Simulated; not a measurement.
# The cluster SnO₂− (doublet): inputs that go wrong

Aim: try 2 inputs for the cluster SnO₂− (doublet) as typed, read how each ends, and find what has to change.

Computed with an electronic-structure code, Gaussian basis. Level: the settings change from run to run.

### 1 The geometry

An earlier r2SCAN-D4 in a triple-zeta def2 set relaxation fixed the geometry. Sn takes a core potential in def2 sets; no spin-orbit term is included.

3 atoms, charge -1, spin multiplicity 2.

Atoms are counted from 1 here; the program's logs count them from 0.

Bond lengths: Sn1–O2 1.901 Å, Sn1–O3 1.901 Å. Angles: O2–Sn1–O3 126.4°.

Coordinates:

```xyz
3
O2Sn
Sn   -0.3943    0.4131   -0.0086
O     1.4215    0.9641    0.1112
O    -1.0273   -1.3773   -0.1026
```

### 2 Try 1

Contents of in.yaml:

```yaml
crystal:
  periodic: [false, false, false]
  atoms:
    - {symbol: Sn, position_ang: [-0.394272, 0.413146, -0.008631]}
    - {symbol: O, position_ang: [1.421549, 0.964137, 0.111224]}
    - {symbol: O, position_ang: [-1.027278, -1.377283, -0.102593]}
basis:
  gaussian: {orbitals: ANO-RCC-VTZP, final_grid: {core_spheres: 1, valence_spheres: 1, degree: 1}}
total_charge: -1
magnetization: {spin_polarized: true, initial_magnetization: 1}
hamiltonian: {xc: {name: wB97M-V}}
scf: {omitted_lower_state_checks: [starts]}
```

Run with:

```
$ dft run in.yaml --threads 4 --pin off --events-out ev --progress --plain --max-ram 3916MiB
```

Output:

```text
Functional definition: wB97M-V
  name "wB97M-V"
  cite "Mardirossian & Head-Gordon, J. Chem. Phys. 144, 214110 (2016) doi:10.1063/1.4952647"
  cite "Becke, J. Chem. Phys. 107, 8554 (1997) doi:10.1063/1.475007"
  cite "Vydrov & Van Voorhis, J. Chem. Phys. 133, 244103 (2010) doi:10.1063/1.3521275"
  # Of w^i u^j: cxij and so on, Table III.
  parameter omega = 0.3/bohr
  parameter cx = 0.15
  parameter cx01 = 1.007
  parameter cx10 = 0.259
  parameter css00 = 0.443
  parameter css04 = -1.437
  parameter css10 = -4.535
  parameter css20 = -3.390
  parameter css43 = 4.278
  parameter cos00 = 1.000
  parameter cos10 = 1.358
  parameter cos20 = 2.924
  parameter cos21 = -8.812
  parameter cos60 = -1.390
  parameter cos61 = 9.142
  parameter b = 6.0
  parameter c = 0.01
  gx(w, u) = 1 - cx + cx01*u + cx10*w
  gss(w, u) = css00 + css04*u^4 + css10*w + css20*w^2 + css43*w^4*u^3
  gos(w, u) = cos00 + cos10*w + (cos20 + cos21*u)*w^2 + (cos60 + cos61*u)*w^6
  exchange = spin_sum(e_x_unif_sr(omega)*gx(b97_w, b97_u_x)) + cx*exact_x_sr(omega) + exact_x_lr(omega)
  correlation = spin_sum(e_c_pw_mod_same_spin*gss(b97_w, b97_u_same))
      + integral(e_c_pw_mod_opposite_spin*gos(b97_w_opposite, b97_u_opposite)) + vv10(b, c)
these checks for a lower state are left out or cut short: starts
926 factors; integrals over basis functions are off by at most 4.8e-4 eV
186 factors; integrals over basis functions are off by at most 1.1e-5 eV
mean field evaluation 1: about -172154.6511 eV, gradient 2.3e1 eV
mean field evaluation 2: about -172151.2298 eV, gradient 4.1e1 eV
mean field evaluation 4: about -172157.0670 eV, gradient 1.1e0 eV
mean field evaluation 8: about -172358.4868 eV, gradient 1.4e2 eV
mean field evaluation 16: about -172455.2490 eV, gradient 1.9e1 eV
mean field evaluation 32: about -172528.2885 eV, gradient 3.4e-5 eV
mean field -172528.28845105 eV, -6340.2976567019 hartree, gradient 3.2e-5 eV, S^2 0.758894; 0 other end points of the search recorded, 0 dependent functions left out
reference -172528.28842684 eV, -6340.2976558123 hartree; 34, 33 occupied and 94, 95 virtual orbitals, 926 factors
Total energy: -172528.28842684 eV, -6340.2976558123 hartree
Relativity: scalar
Checks for a lower state left out: starts
```

Wall time 36 s (4 threads of Intel Xeon Platinum 8375C at 2.90GHz, shared host); peak memory 0.58 GiB.

**Diagnosis.** The run converged, but a converged run isn't a right one. The integration grid is far too coarse. Its energy carries the error of the grid. Fix: drop final_grid and take the default grid.

### 3 Try 2

Contents of in.yaml:

```yaml
crystal:
  periodic: [false, false, false]
  atoms:
    - {symbol: Sn, position_ang: [-0.749184, 0.852631, -0.048597]}
    - {symbol: O, position_ang: [2.734402, 1.769469, 0.248328]}
    - {symbol: O, position_ang: [-1.960670, -2.754091, -0.291323]}
basis:
  gaussian: {orbitals: def2-TZVPD, point_charges: [{charge: 2.00, position_ang: [6.197, -0.319, 0.858]}]}
total_charge: -1
magnetization: {spin_polarized: true, initial_magnetization: 1}
hamiltonian: {xc: {name: BLYP}}
output: {forces: true}
```

Same command.

Output:

```text
Functional definition: BLYP
  name "BLYP"
  cite "Becke, Phys. Rev. A 38, 3098 (1988) doi:10.1103/PhysRevA.38.3098"
  cite "Lee, Yang & Parr, Phys. Rev. B 37, 785 (1988) doi:10.1103/PhysRevB.37.785"
  parameter beta = 0.0042
  parameter a = 0.04918
  parameter b = 0.132
  parameter c = 0.2533
  parameter d = 0.349
  exchange = b88_x(beta = beta)
  correlation = lyp_c(a = a, b = b, c = c, d = d)
772 factors; their error is unknown
mean field evaluation 1: about -9869.7673 eV, gradient 6.5e1 eV
mean field evaluation 2: about -9354.8703 eV, gradient 1.7e2 eV
mean field evaluation 4: about -9565.4322 eV, gradient 1.1e2 eV
mean field evaluation 8: about -9883.4245 eV, gradient 8.6e1 eV
mean field evaluation 16: about -9926.1701 eV, gradient 2.3e0 eV
mean field evaluation 32: about -9926.4120 eV, gradient 3.6e-5 eV
mean field evaluation 64: about -9926.5017 eV, gradient 1.1e0 eV
mean field evaluation 96: about -9926.4680 eV, gradient 4.0e-3 eV
mean field evaluation 128: about -9924.6016 eV, gradient 1.4e1 eV
mean field evaluation 160: about -9926.3071 eV, gradient 3.7e0 eV
mean field evaluation 192: about -9925.0792 eV, gradient 7.9e0 eV
mean field evaluation 224: about -9926.1944 eV, gradient 5.6e0 eV
mean field evaluation 256: about -9926.3277 eV, gradient 4.9e0 eV
mean field -9926.56964596 eV, -364.7947060183 hartree, gradient 1.1e-6 eV, S^2 2.069597; 12 other end points of the search recorded, 0 dependent functions left out
the calculation of the forces begins
reference -9926.56998515 eV, -364.7947184836 hartree; 20, 19 occupied and 116, 117 virtual orbitals, 772 factors
Total energy: -9926.56998515 eV, -364.7947184836 hartree
Atom 0 at    -0.749184     0.852631    -0.048597 Å, force     0.738476    -0.304533     0.014340 eV/Å
Atom 1 at     2.734402     1.769469     0.248328 Å, force     1.162908    -1.675872     0.323908 eV/Å
Atom 2 at    -1.960670    -2.754091    -0.291323 Å, force     0.279182     0.650201     0.058619 eV/Å
Dipole moment:    -3.606619     0.482491    -0.339154 e Å
```

Run time: 17 s. Hardware: 4 threads of Intel Xeon Platinum 8375C at 2.90GHz, shared host.

What is wrong: It ended without an error, which proves nothing about the input. The coordinates are in bohr but typed as ångström. The shortest distance is 3.61 Å (Sn1–O2), against 1.90 Å in the relaxed molecule. Its energy is no property of the relaxed molecule. Cure: take the coordinates from the file in ångström, and remove the point charge.

### 4 How the tries ended

```
try                 level      ended                                              cause  time
  1  wB97M-V/ANO-RCC-VTZP  converged             the integration grid is far too coarse  36 s
  2       BLYP/def2-TZVPD  converged  the coordinates are in bohr but typed as ångström  17 s
```

**Reading.** 2 converged. The dangerous case is the input that converges on a wrong geometry, charge, spin, basis or grid: often only a look at the input shows it.
